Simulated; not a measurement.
## Band gap of zinc-blende CdTe: levels of theory against measurement

Reference value: 1.63 eV (measured, zero-point renormalisation of 16 meV (experimental, the table's column) added back, direct; as tabulated in Miglio et al. (2020), arXiv:2011.12765).

Which of these levels comes closest to the reference?
A) r²SCAN+SOC
B) LDA+SOC
C) HSE06+SOC
D) PBEsol+SOC

C, HSE06+SOC

```csv
level (code),value (eV),error (eV)
LDA+SOC,0.24 (direct),-1.39
PBEsol+SOC,0.39 (direct),-1.24
r²SCAN+SOC,1.02 (direct),-0.61
HSE06+SOC,1.33 (direct),-0.30
```

Of these levels HSE06+SOC (-0.30 eV) comes nearest. LDA+SOC (-1.39 eV) lies farthest from it. No level tried lands within 0.2 eV. All 4 levels lie below the reference.

Density-functional values are differences of (generalised) Kohn–Sham levels of a static lattice; semilocal ones lie below quasiparticle gaps as a rule. Measured values hold zero-point and thermal shifts unless a correction is named.  Values are at the measured cell. Cutoffs and k meshes differ between the levels. The program's density-functional and Hartree–Fock values are scalar-relativistic unless marked +SOC, with PAW data made under PBE.

Differences are worked out from the printed values.
